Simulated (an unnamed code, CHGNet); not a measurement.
## How well does each level of theory give the lattice parameter a of 1T (CdI2-type) HfSe2?

Reference value: 3.748 Å (measured, temperature not stated, not corrected to a static lattice; as tabulated in Björkman (2014), arXiv:1406.2436).

**Question.** What do CHGNet 0.3.0, LDA, PBE, rVV10, r²SCAN-D4, r²SCAN+rVV10, PBE0, r²SCAN0, r²SCANh give, and how far is each from the reference?

**Answer.** 
```csv
level (code),value (Å),difference (%)
CHGNet 0.3.0,3.775,+0.72
LDA (unnamed code),3.666,-2.19
PBE (unnamed code),3.773,+0.67
rVV10 (unnamed code),3.794,+1.23
r²SCAN-D4 (unnamed code),3.760,+0.32
r²SCAN+rVV10 (unnamed code),3.751,+0.08
PBE0 (unnamed code),3.770,+0.59
r²SCAN0 (unnamed code),3.773,+0.67
r²SCANh (unnamed code),3.773,+0.67
```

The reference's temperature isn't stated, so close values are not ranked against it. Off by more than 1.25 %, or 1.75 % on the side where a correction would as a rule narrow the miss (bounds picked here): LDA (-2.19 %).

The reference isn't brought to a static lattice, while the calculations are for one, so the differences are not the levels' errors alone.  Density-functional levels without +SOC have no spin–orbit coupling. LDA: LDA has no dispersion term either, though it tends to give short spacings of layers, chains or molecules. PBE: for a layered or molecular solid the relaxed cell lies over 5 % above the published volume, where the minimum can be shallow. PBE, PBE0, r²SCAN0, r²SCANh: the cell comes from a level without a dispersion term, which matters for the spacing of layers, chains or molecules. Cutoffs and k meshes differ between the levels. The unnamed code's density-functional and Hartree–Fock values are scalar-relativistic unless marked +SOC, with PAW data made under PBE.

Machine-learned potentials (CHGNet 0.3.0) are trained on DFT data: a solid inside that data is no test of them.

Differences are worked out from the printed values.

The unnamed code is a program for electronic structure.
